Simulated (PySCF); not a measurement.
**1-pentene: electronic excitations at several levels of theory, part 1 of 2**

How much do the electronic excitations of 1-pentene (`C=CCCC`) depend on the level of theory, and what does each level cost?

Programs: PySCF 2.14.0, with density-fitted response routines of our own. Each step states its level of theory. These are calculated values for one molecule in the gas phase, unless marked as measured. Atoms count from 0, in the outputs and in this text.

**What was measured.**

NIST CCCBDB Release 22 (SRD 101), experimental dipoles reports, for the gas: dipole moment 0.391 D.

NIST CCCBDB Release 22 (SRD 101), experimental polarizabilities reports, for the gas: polarisability 9.65 Å³.

How close the calculation comes is told below.

### 1 The starting structure

15 atoms, charge 0, multiplicity 1; geometry from: MMFF94s. The atoms were then displaced at random by about 0.03 Å, so the start is not that level's minimum.

Bonds of the start (Å): C0–C1 1.35, C1–C2 1.53, C2–C3 1.41, C3–C4 1.62, C0–H5 1.15, C0–H6 1.07, C1–H7 1.10, C2–H8 1.17, C2–H9 1.12, C3–H10 1.07, C3–H11 1.07, C4–H12 1.15, C4–H13 1.09, C4–H14 1.12.

### 2 Relaxing the molecule at PBE0-D3(BJ)/def2-SVP

What the job is given:

```
{"job": {"xc": "PBE0", "basis": "def2-SVP", "d3": "d3bj", "grid": 1, "shake": 0.03, "kind": "geom"}, "charge": 0, "multiplicity": 1}
C      2.524910     0.839020     0.310950
C      1.605230    -0.070820    -0.079590
C      0.206240    -0.283060     0.509340
C     -0.741780    -0.107830    -0.515940
C     -2.223300    -0.368740     0.072790
H      2.195380     1.640660     1.070840
H      3.463310     1.015100    -0.175250
H      1.974080    -0.731420    -0.872030
H      0.092560     0.436950     1.423520
H      0.227580    -1.294810     0.988020
H     -0.834480     0.884620    -0.910090
H     -0.673400    -0.819510    -1.309640
H     -2.498790     0.396980     0.880290
H     -3.042700    -0.220790    -0.635250
H     -2.307610    -1.392470     0.516240
```

Command:

```sh
$ OMP_NUM_THREADS=1 python probes_run.py task.json out
```

The driver reads the jobs from task.json and runs them one after another.

The program printed:

```text
step   0  E = -196.12225037  max force = 0.122241
step   1  E = -196.14926949  max force = 0.024150
step   2  E = -196.15208922  max force = 0.011655
step   3  E = -196.15248391  max force = 0.006295
step   4  E = -196.15249941  max force = 0.003279
step   5  E = -196.15265129  max force = 0.000404
step   6  E = -196.15265936  max force = 0.000233
optimisation converged
```

Wall time 27 s (1 thread of Arm Neoverse V2, shared host); peak memory 0.51 GiB.

Relaxation path:

```csv
step,energy from step 0 (eV),largest force component (eV/Å)
0,0.0000,6.2859
1,-0.7352,1.2418
2,-0.8120,0.5993
3,-0.8227,0.3237
4,-0.8231,0.1686
5,-0.8273,0.0208
6,-0.8275,0.0120
```

Close pairs (by a distance rule), those that changed most:

```csv
bond,before (Å),after (Å),change (Å)
C2–C3,1.407,1.528,+0.121
C3–C4,1.615,1.520,-0.095
C2–H8,1.169,1.104,-0.066
C0–H5,1.153,1.095,-0.057
C4–H12,1.146,1.102,-0.045
C1–C2,1.533,1.495,-0.037
C3–H11,1.068,1.104,+0.036
C3–H10,1.072,1.104,+0.032
```

The next job starts from the end point, and lists it.

```csv
at the end point,value
point group (found at 0.08 Å tolerance),C1
"rotational constants (GHz, main isotopes)","18.419, 2.117, 2.077"
dipole moment (D),0.41
```

### 3 Excited states and response: CAM-B3LYP/def2-SVPD

What the job is given:

```
{"job": {"kind": "uv", "xc": "CAM-B3LYP", "basis": "def2-SVPD", "ip": true}, "charge": 0, "multiplicity": 1}
C      2.453681     0.986667     0.421511
C      1.622945     0.066184    -0.069568
C      0.282286    -0.285708     0.491956
C     -0.856583    -0.111550    -0.511967
C     -2.217556    -0.475988     0.058600
H      2.199579     1.568353     1.314224
H      3.420181     1.193344    -0.045784
H      1.922139    -0.485824    -0.971141
H      0.084513     0.322206     1.391448
H      0.296997    -1.339736     0.828464
H     -0.863188     0.933705    -0.865902
H     -0.649714    -0.728644    -1.404201
H     -2.466738     0.151176     0.929684
H     -3.017823    -0.344211    -0.685321
H     -2.243483    -1.526087     0.392194
```

Method: TDDFT CAM-B3LYP/def2-SVPD, vertical, gas phase, core orbitals frozen in the response.

The program printed:

```text
coarse grid: 11632 points
cycle   1  E = -196.2095023258  dE =  3.391e-01  |g| = 2.734e-01  |ddm| = 5.647e+00
cycle   2  E = -196.2213949028  dE = -1.189e-02  |g| = 2.022e-01  |ddm| = 8.592e-01
cycle   3  E = -196.2321872536  dE = -1.079e-02  |g| = 2.213e-02  |ddm| = 3.249e-01
cycle   4  E = -196.2323247881  dE = -1.375e-04  |g| = 8.875e-03  |ddm| = 6.627e-02
cycle   5  E = -196.2323440839  dE = -1.930e-05  |g| = 1.986e-03  |ddm| = 1.801e-02
cycle   6  E = -196.2323450593  dE = -9.754e-07  |g| = 7.015e-04  |ddm| = 4.144e-03
final grid: 109760 points
cycle   7  E = -196.2747296232  dE = -2.928e-05  |g| = 3.325e-03  |ddm| = 8.027e-02
cycle   8  E = -196.2747301843  dE = -5.611e-07  |g| = 3.087e-03  |ddm| = 1.313e-02
cycle   9  E = -196.2747326811  dE = -2.497e-06  |g| = 3.634e-04  |ddm| = 4.547e-03
cycle  10  E = -196.2747327080  dE = -2.688e-08  |g| = 1.745e-04  |ddm| = 7.500e-04
cycle  11  E = -196.2747327157  dE = -7.746e-09  |g| = 2.278e-05  |ddm| = 3.270e-04
cycle  12  E = -196.2747327159  dE = -1.434e-10  |g| = 6.200e-06  |ddm| = 5.689e-05
converged SCF energy = -196.2747327159

Static polarisability (au): isotropic 64.282, principal 53.329 58.130 81.386

Singlet excitations
state   eV       nm        f      main configurations
  1   7.3005    169.8   0.04228   H->L+2 0.49, H->L+1 0.28, H->L 0.19
  2   7.4135    167.2   0.46665   H->L 0.64, H->L+1 0.31
  3   7.7790    159.4   0.00019   H->L+3 0.82
  4   8.0389    154.2   0.01455   H->L+2 0.34, H->L+1 0.26, H->L+5 0.15
  5   8.1087    152.9   0.00020   H-2->L 0.59, H-2->L+1 0.25
  6   8.5192    145.5   0.01292   H->L+4 0.77
  7   8.7381    141.9   0.00363   H-1->L 0.51, H-4->L 0.14, H-1->L+1 0.10
  8   8.9556    138.4   0.01777   H->L+5 0.63, H->L+9 0.08
  9   9.0082    137.6   0.00366   H-1->L+1 0.62, H-1->L 0.24
 10   9.3877    132.1   0.00432   H->L+6 0.64, H->L+11 0.09

Triplet excitations (Tamm-Dancoff, eV): 4.3669 7.1538 7.5987 7.6997
Vertical ionisation energy (delta-SCF) = 9.6272 eV
```

Run time: 37 s. Hardware: 1 thread of Arm Neoverse V2, shared host; peak memory 0.79 GiB.

The orbitals next to the gap, with their largest atomic shares:

```csv
orbital,eV,atoms
HOMO−3,-11.10,"C3 23 %, C4 21 %, C2 16 %"
HOMO−2,-10.81,"C1 21 %, C2 19 %, C0 12 %"
HOMO−1,-10.64,"C3 26 %, C2 14 %, C4 12 %"
HOMO,-8.70,"C0 38 %, C1 34 %, C2 8 %"
LUMO,1.44,"C0 25 %, C1 23 %, C4 8 %"
LUMO+1,1.56,"C4 16 %, C1 15 %, C0 14 %"
LUMO+2,1.97,"C0 30 %, H6 13 %, C4 10 %"
```

With each of the 10 states as a Gaussian band of 0.4 eV half-width at 1/e, the curve within the window shown has maxima at 167 nm (ε 20,000), 140 nm (ε 1,200) L/(mol cm). Beyond the last state computed it falls off for lack of states. The curve at chosen wavelengths:

nm, ε (L/mol/cm) and a bar:
```
      128        134 
      130        267 
      133        585 #
      135        850 #
      137       1082 #
      139       1215 ##
      142       1202 ##
      144       1112 #
      146       1019 #
      149       1002 #
      151       1201 ##
      153       1770 ##
      155       2984 ####
      158       6582 ##########
      160      10172 ###############
      162      14184 #####################
      164      17766 ##########################
      167      20493 ##############################
      169      19946 #############################
      171      17731 ##########################
      174      12704 ###################
      176       9239 #############
      178       6261 #########
      180       3973 ######
      183       1794 ##
      185        985 #
```

Ground-state properties from the same run:

```csv
property,computed,measured
dipole moment (D),0.42,0.39
polarisability (Å³),9.53,9.65
HOMO–LUMO gap (eV),10.14,–
−ε(HOMO) (eV),8.70,–
```

Measured: gas; NIST CCCBDB Release 22 (SRD 101), experimental dipoles; gas; NIST CCCBDB Release 22 (SRD 101), experimental polarizabilities.

### 4 Ultraviolet spectrum: wB97X-D/def2-SVPD

Same as in step 3 but for these lines:

```diff
@@ -1,2 +1,2 @@
-{"job": {"kind": "uv", "xc": "CAM-B3LYP", "basis": "def2-SVPD", "ip": true}, "charge": 0, "multiplicity": 1}
+{"job": {"kind": "uv", "xc": "wB97X-D", "basis": "def2-SVPD", "ip": true}, "charge": 0, "multiplicity": 1}
 C      2.453681     0.986667     0.421511
```

Level: TDDFT wB97X-D/def2-SVPD, vertical, gas phase, core orbitals frozen in the response.

The program printed:

```text
coarse grid: 11632 points
cycle   1  E = -196.2827565531  dE =  3.758e-01  |g| = 2.357e-01  |ddm| = 5.087e+00
cycle   2  E = -196.2952646462  dE = -1.251e-02  |g| = 1.395e-01  |ddm| = 7.056e-01
cycle   3  E = -196.3002835757  dE = -5.019e-03  |g| = 2.209e-02  |ddm| = 2.475e-01
cycle   4  E = -196.3004419437  dE = -1.584e-04  |g| = 7.565e-03  |ddm| = 8.439e-02
cycle   5  E = -196.3004564817  dE = -1.454e-05  |g| = 2.015e-03  |ddm| = 1.750e-02
cycle   6  E = -196.3004578080  dE = -1.326e-06  |g| = 6.118e-04  |ddm| = 8.461e-03
final grid: 109760 points
cycle   7  E = -196.3339318589  dE = -8.720e-05  |g| = 2.405e-03  |ddm| = 1.197e-01
cycle   8  E = -196.3339338293  dE = -1.970e-06  |g| = 1.138e-03  |ddm| = 1.559e-02
cycle   9  E = -196.3339341076  dE = -2.783e-07  |g| = 5.468e-04  |ddm| = 3.280e-03
cycle  10  E = -196.3339341949  dE = -8.726e-08  |g| = 1.325e-04  |ddm| = 1.357e-03
cycle  11  E = -196.3339341996  dE = -4.763e-09  |g| = 3.960e-05  |ddm| = 2.751e-04
cycle  12  E = -196.3339342003  dE = -6.132e-10  |g| = 9.778e-06  |ddm| = 1.255e-04
converged SCF energy = -196.3339342003

Static polarisability (au): isotropic 64.379, principal 53.606 58.100 81.431

Singlet excitations
state   eV       nm        f      main configurations
  1   7.4451    166.5   0.48081   H->L 0.95
  2   7.5317    164.6   0.04961   H->L+2 0.49, H->L+1 0.45
  3   8.0559    153.9   0.00031   H->L+3 0.50, H-2->L 0.31
  4   8.1436    152.2   0.00014   H-2->L 0.54, H->L+3 0.31
  5   8.4145    147.3   0.01805   H->L+1 0.31, H->L+2 0.29, H->L+5 0.18
  6   8.7272    142.1   0.00321   H-1->L 0.62, H-4->L 0.19, H-3->L 0.08
  7   8.8726    139.7   0.01468   H->L+4 0.68
  8   9.2489    134.1   0.00316   H-1->L+1 0.78
  9   9.3409    132.7   0.02686   H->L+5 0.50, H->L+9 0.12
 10   9.5187    130.3   0.00707   H-3->L 0.23, H-1->L 0.23, H-4->L 0.20

Triplet excitations (Tamm-Dancoff, eV): 4.5017 7.5114 7.6734 8.0249
Vertical ionisation energy (delta-SCF) = 9.5656 eV
```

Wall time 35 s (1 thread of Arm Neoverse V2, shared host); peak memory 0.77 GiB.

Key values: HOMO -9.23 eV, LUMO 2.17 eV; lowest singlet 7.45 eV.

### 5 TDDFT and polarisability: LC-wPBE/def2-SVPD

Same as in step 4 but for these lines:

```diff
@@ -1,2 +1,2 @@
-{"job": {"kind": "uv", "xc": "wB97X-D", "basis": "def2-SVPD", "ip": true}, "charge": 0, "multiplicity": 1}
+{"job": {"kind": "uv", "xc": "LC-wPBE", "basis": "def2-SVPD", "ip": true}, "charge": 0, "multiplicity": 1}
 C      2.453681     0.986667     0.421511
```

Level: TDDFT LC-wPBE/def2-SVPD, vertical, gas phase, core orbitals frozen in the response.

The program printed:

```text
coarse grid: 11632 points
cycle   1  E = -196.2223858133  dE =  4.807e-01  |g| = 2.114e-01  |ddm| = 5.177e+00
cycle   2  E = -196.2375359113  dE = -1.515e-02  |g| = 8.095e-02  |ddm| = 5.983e-01
cycle   3  E = -196.2391656337  dE = -1.630e-03  |g| = 3.578e-02  |ddm| = 1.936e-01
cycle   4  E = -196.2395103295  dE = -3.447e-04  |g| = 9.778e-03  |ddm| = 8.722e-02
cycle   5  E = -196.2395344397  dE = -2.411e-05  |g| = 1.735e-03  |ddm| = 2.043e-02
cycle   6  E = -196.2395357198  dE = -1.280e-06  |g| = 3.199e-04  |ddm| = 7.963e-03
final grid: 109760 points
cycle   7  E = -196.2761178794  dE = -2.353e-05  |g| = 3.564e-03  |ddm| = 7.567e-02
cycle   8  E = -196.2761199961  dE = -2.117e-06  |g| = 2.344e-03  |ddm| = 1.533e-02
cycle   9  E = -196.2761213786  dE = -1.383e-06  |g| = 1.972e-04  |ddm| = 3.430e-03
cycle  10  E = -196.2761213883  dE = -9.677e-09  |g| = 1.347e-04  |ddm| = 1.082e-03
cycle  11  E = -196.2761213931  dE = -4.755e-09  |g| = 1.968e-05  |ddm| = 3.262e-04
cycle  12  E = -196.2761213932  dE = -1.583e-10  |g| = 9.226e-06  |ddm| = 8.104e-05
converged SCF energy = -196.2761213932

Static polarisability (au): isotropic 62.547, principal 51.968 56.598 79.076

Singlet excitations
state   eV       nm        f      main configurations
  1   7.5815    163.5   0.48642   H->L+1 0.74, H->L 0.22
  2   7.9728    155.5   0.04785   H->L+2 0.49, H->L 0.29, H->L+1 0.09
  3   8.2374    150.5   0.00045   H-2->L+1 0.61, H-2->L 0.18
  4   8.5655    144.7   0.00024   H->L+3 0.69, H->L+5 0.09
  5   8.9997    137.8   0.01843   H->L+4 0.25, H->L+2 0.22, H->L 0.21
  6   9.0526    137.0   0.00315   H-1->L+1 0.28, H-4->L+1 0.24, H-7->L+1 0.12
  7   9.4674    131.0   0.01145   H->L+4 0.53, H->L 0.09, H->L+3 0.09
  8   9.6301    128.7   0.00209   H-1->L 0.65, H-1->L+1 0.12
  9   9.9087    125.1   0.04167   H->L+5 0.35, H->L+9 0.15, H->L+6 0.08
 10  10.0396    123.5   0.00259   H-1->L+1 0.31, H-7->L+1 0.12, H-5->L+1 0.11

Triplet excitations (Tamm-Dancoff, eV): 4.2181 7.6788 7.7899 8.4153
Vertical ionisation energy (delta-SCF) = 9.6742 eV
```

Run time: 47 s. Hardware: 1 thread of Arm Neoverse V2, shared host; peak memory 0.8 GiB.

This run: HOMO -10.10 eV, LUMO 2.59 eV; lowest singlet 7.58 eV.

### 6 Excited states and response: PBE0/6-31G*

Same as in step 5 but for these lines:

```diff
@@ -1,2 +1,2 @@
-{"job": {"kind": "uv", "xc": "LC-wPBE", "basis": "def2-SVPD", "ip": true}, "charge": 0, "multiplicity": 1}
+{"job": {"kind": "uv", "xc": "PBE0", "basis": "6-31G*"}, "charge": 0, "multiplicity": 1}
 C      2.453681     0.986667     0.421511
```

Method: TDDFT PBE0/6-31G*, vertical, gas phase, core orbitals frozen in the response.

The program printed:

```text
coarse grid: 11632 points
cycle   1  E = -196.2782249470  dE =  2.506e-01  |g| = 3.943e-01  |ddm| = 3.174e+00
cycle   2  E = -196.2791775941  dE = -9.526e-04  |g| = 3.981e-01  |ddm| = 8.207e-01
cycle   3  E = -196.3225173554  dE = -4.334e-02  |g| = 2.235e-02  |ddm| = 4.123e-01
cycle   4  E = -196.3225738370  dE = -5.648e-05  |g| = 1.659e-02  |ddm| = 3.889e-02
cycle   5  E = -196.3226428352  dE = -6.900e-05  |g| = 4.150e-03  |ddm| = 1.771e-02
cycle   6  E = -196.3226468674  dE = -4.032e-06  |g| = 1.438e-03  |ddm| = 4.528e-03
final grid: 109760 points
cycle   7  E = -196.2779939507  dE = -2.442e-05  |g| = 7.880e-03  |ddm| = 1.950e-02
cycle   8  E = -196.2779917173  dE =  2.233e-06  |g| = 8.586e-03  |ddm| = 1.584e-02
cycle   9  E = -196.2780111584  dE = -1.944e-05  |g| = 6.630e-04  |ddm| = 7.862e-03
cycle  10  E = -196.2780112619  dE = -1.035e-07  |g| = 2.111e-04  |ddm| = 7.449e-04
cycle  11  E = -196.2780112721  dE = -1.022e-08  |g| = 7.559e-05  |ddm| = 2.331e-04
cycle  12  E = -196.2780112736  dE = -1.491e-09  |g| = 1.411e-05  |ddm| = 8.134e-05
cycle  13  E = -196.2780112737  dE = -5.275e-11  |g| = 1.806e-06  |ddm| = 1.629e-05
converged SCF energy = -196.2780112737

Static polarisability (au): isotropic 53.533, principal 39.190 49.821 71.589

Singlet excitations
state   eV       nm        f      main configurations
  1   7.8391    158.2   0.49330   H->L 0.94
  2   8.2756    149.8   0.00136   H-2->L 0.88
  3   8.6410    143.5   0.00590   H-1->L 0.82, H-4->L 0.08
  4   8.8530    140.0   0.00117   H->L+1 0.70, H->L+2 0.17
  5   9.1373    135.7   0.00106   H->L+2 0.68, H->L+1 0.14
  6   9.2460    134.1   0.00800   H-3->L 0.64, H-4->L 0.13, H-1->L 0.10
  7   9.4305    131.5   0.00173   H->L+3 0.62, H-4->L 0.14, H->L+1 0.10
  8   9.4478    131.2   0.01109   H-4->L 0.46, H-3->L 0.21, H->L+3 0.19
  9  10.1569    122.1   0.01883   H->L+4 0.84
 10  10.2952    120.4   0.00404   H-5->L 0.77

Triplet excitations (Tamm-Dancoff, eV): 4.3598 7.7732 8.3731 8.5837
```

It took 7.6 s on 1 thread of Arm Neoverse V2, shared host; peak memory 0.5 GiB.

This run: HOMO -7.05 eV, LUMO 0.91 eV; lowest singlet 7.84 eV.

### 7 Ultraviolet spectrum: PBE0/def2-SVP

Same as in step 6 but for these lines:

```diff
@@ -1,2 +1,2 @@
-{"job": {"kind": "uv", "xc": "PBE0", "basis": "6-31G*"}, "charge": 0, "multiplicity": 1}
+{"job": {"kind": "uv", "xc": "PBE0", "basis": "def2-SVP"}, "charge": 0, "multiplicity": 1}
 C      2.453681     0.986667     0.421511
```

Method: TDDFT PBE0/def2-SVP, vertical, gas phase, core orbitals frozen in the response.

The program printed:

```text
coarse grid: 11632 points
cycle   1  E = -196.0777193506  dE =  2.128e-01  |g| = 3.469e-01  |ddm| = 3.643e+00
cycle   2  E = -196.0780639293  dE = -3.446e-04  |g| = 3.581e-01  |ddm| = 7.812e-01
cycle   3  E = -196.1135468361  dE = -3.548e-02  |g| = 2.074e-02  |ddm| = 3.869e-01
cycle   4  E = -196.1135979443  dE = -5.111e-05  |g| = 1.496e-02  |ddm| = 3.890e-02
cycle   5  E = -196.1136548527  dE = -5.691e-05  |g| = 3.112e-03  |ddm| = 1.734e-02
cycle   6  E = -196.1136568979  dE = -2.045e-06  |g| = 1.500e-03  |ddm| = 4.114e-03
final grid: 109760 points
cycle   7  E = -196.1438342714  dE = -2.384e-05  |g| = 7.404e-03  |ddm| = 2.695e-02
cycle   8  E = -196.1438310249  dE =  3.247e-06  |g| = 8.289e-03  |ddm| = 1.525e-02
cycle   9  E = -196.1438492538  dE = -1.823e-05  |g| = 8.192e-04  |ddm| = 7.998e-03
cycle  10  E = -196.1438494234  dE = -1.696e-07  |g| = 1.769e-04  |ddm| = 8.954e-04
cycle  11  E = -196.1438494307  dE = -7.340e-09  |g| = 6.478e-05  |ddm| = 2.348e-04
cycle  12  E = -196.1438494318  dE = -1.110e-09  |g| = 1.053e-05  |ddm| = 7.355e-05
cycle  13  E = -196.1438494318  dE = -2.899e-11  |g| = 1.397e-06  |ddm| = 1.447e-05
converged SCF energy = -196.1438494318

Static polarisability (au): isotropic 56.194, principal 42.748 51.636 74.198

Singlet excitations
state   eV       nm        f      main configurations
  1   7.6966    161.1   0.48774   H->L 0.93
  2   8.0669    153.7   0.00070   H-2->L 0.62, H->L+1 0.22
  3   8.1882    151.4   0.00875   H->L+1 0.56, H-2->L 0.29
  4   8.4228    147.2   0.00111   H->L+2 0.60, H-1->L 0.23
  5   8.4575    146.6   0.00626   H-1->L 0.63, H->L+2 0.23
  6   8.7507    141.7   0.00176   H->L+3 0.83, H->L+1 0.10
  7   9.0593    136.9   0.01028   H-3->L 0.69, H-4->L 0.14, H-1->L 0.10
  8   9.2651    133.8   0.01391   H-4->L 0.61, H-3->L 0.19
  9   9.3553    132.5   0.02709   H->L+4 0.89
 10   9.7433    127.3   0.00461   H-1->L+1 0.68, H->L+5 0.25

Triplet excitations (Tamm-Dancoff, eV): 4.3474 7.5794 7.9534 8.2074
```

Run time: 10 s. Hardware: 1 thread of Arm Neoverse V2, shared host; peak memory 0.54 GiB.

This run: HOMO -7.27 eV, LUMO 0.60 eV; lowest singlet 7.70 eV.

### 8 Excited states and response: PBE0/def2-TZVP

Same as in step 7 but for these lines:

```diff
@@ -1,2 +1,2 @@
-{"job": {"kind": "uv", "xc": "PBE0", "basis": "def2-SVP"}, "charge": 0, "multiplicity": 1}
+{"job": {"kind": "uv", "xc": "PBE0", "basis": "def2-TZVP"}, "charge": 0, "multiplicity": 1}
 C      2.453681     0.986667     0.421511
```

Level: TDDFT PBE0/def2-TZVP, vertical, gas phase, core orbitals frozen in the response.

The program printed:

```text
coarse grid: 11632 points
cycle   1  E = -196.3200213583  dE =  2.404e-01  |g| = 4.001e-01  |ddm| = 2.564e+00
cycle   2  E = -196.3147072743  dE =  5.314e-03  |g| = 4.324e-01  |ddm| = 6.670e-01
cycle   3  E = -196.3643236247  dE = -4.962e-02  |g| = 2.510e-02  |ddm| = 3.745e-01
cycle   4  E = -196.3643600169  dE = -3.639e-05  |g| = 2.192e-02  |ddm| = 3.477e-02
cycle   5  E = -196.3644763665  dE = -1.163e-04  |g| = 5.249e-03  |ddm| = 1.660e-02
cycle   6  E = -196.3644826436  dE = -6.277e-06  |g| = 1.797e-03  |ddm| = 4.277e-03
final grid: 109760 points
cycle   7  E = -196.3519937666  dE = -6.313e-05  |g| = 8.079e-03  |ddm| = 6.649e-02
cycle   8  E = -196.3519888527  dE =  4.914e-06  |g| = 9.168e-03  |ddm| = 1.274e-02
cycle   9  E = -196.3520099643  dE = -2.111e-05  |g| = 7.530e-04  |ddm| = 6.443e-03
cycle  10  E = -196.3520100685  dE = -1.042e-07  |g| = 3.746e-04  |ddm| = 7.003e-04
cycle  11  E = -196.3520101026  dE = -3.413e-08  |g| = 9.625e-05  |ddm| = 3.003e-04
cycle  12  E = -196.3520101049  dE = -2.305e-09  |g| = 2.340e-05  |ddm| = 8.351e-05
cycle  13  E = -196.3520101050  dE = -1.340e-10  |g| = 2.671e-06  |ddm| = 1.976e-05
converged SCF energy = -196.3520101050

Static polarisability (au): isotropic 63.024, principal 50.654 56.844 81.576

Singlet excitations
state   eV       nm        f      main configurations
  1   7.3614    168.4   0.46104   H->L 0.94
  2   7.5848    163.5   0.00597   H->L+1 0.87
  3   7.9297    156.4   0.00051   H-2->L 0.73, H->L+2 0.16
  4   8.0286    154.4   0.00072   H->L+2 0.73, H-2->L 0.19
  5   8.2309    150.6   0.00566   H->L+3 0.85
  6   8.2717    149.9   0.00398   H-1->L 0.86
  7   8.7879    141.1   0.02408   H->L+4 0.81, H->L+5 0.12
  8   8.8595    139.9   0.00754   H-3->L 0.75, H-4->L 0.11, H-1->L 0.09
  9   9.0189    137.5   0.01389   H->L+5 0.70, H->L+4 0.14
 10   9.0866    136.4   0.00922   H-4->L 0.59, H-3->L 0.14

Triplet excitations (Tamm-Dancoff, eV): 4.3252 7.4206 7.4699 7.8792
```

Wall time 24 s (1 thread of Arm Neoverse V2, shared host); peak memory 0.87 GiB.

Key values: HOMO -7.32 eV, LUMO 0.37 eV; lowest singlet 7.36 eV.

(Continued in part 2 of 2.)
